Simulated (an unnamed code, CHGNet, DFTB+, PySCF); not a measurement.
# 3C-SiC, equilibrium lattice constant a

Reference value: 4.346 Å (measured, static lattice: zero-point anharmonic expansion removed, our sources range from 4.341 to 4.348; as tabulated in Mejia-Rodriguez and Trickey (2018), arXiv:1807.09216).

| level (code) | value (Å) |
|---|---|
| DFTB cp2k-nonscc (DFTB+) | 4.383 |
| CHGNet 0.3.0 | 4.378 |
| LDA (unnamed code) | ? |
| PBE (unnamed code) | 4.380 |
| r²SCAN (unnamed code) | 4.356 |
| Hartree–Fock (unnamed code) | ? |
| MP2 (PySCF) | 4.346 ± 0.02 |

Q: Fill in the missing entries.

A: 
- LDA (unnamed code), value (Å): 4.329
- Hartree–Fock (unnamed code), value (Å): 4.366

Errors against the reference: DFTB cp2k-nonscc +0.85 %, CHGNet 0.3.0 +0.74 %, LDA -0.39 %, PBE +0.78 %, r²SCAN +0.23 %, Hartree–Fock +0.46 %, MP2 0.00 %.

Once the reference is moved by up to 0.12 % (a margin picked here for doubts on the reference and the settings) and values within 0.10 % count as equal, the nearest can be MP2 (0.00 %) or r²SCAN (+0.23 %). By the same margin the farthest can be DFTB cp2k-nonscc (+0.85 %) or PBE (+0.78 %). Within 2 %: DFTB cp2k-nonscc, CHGNet 0.3.0, LDA, PBE, r²SCAN, Hartree–Fock, MP2.

A ± on a computed value is a rough bar: the spread of its extrapolation, a floor set from checks against published values, or a statistical error. DFTB cp2k-nonscc: this tight-binding set is not self-consistent in the charges. Cutoffs and k meshes differ between the levels. The unnamed code's density-functional and Hartree–Fock values are scalar-relativistic unless marked +SOC, with PAW data made under PBE.

Machine-learned potentials (CHGNet 0.3.0) are trained on DFT data: a solid inside that data is no test of them.

Differences are worked out from the printed values.
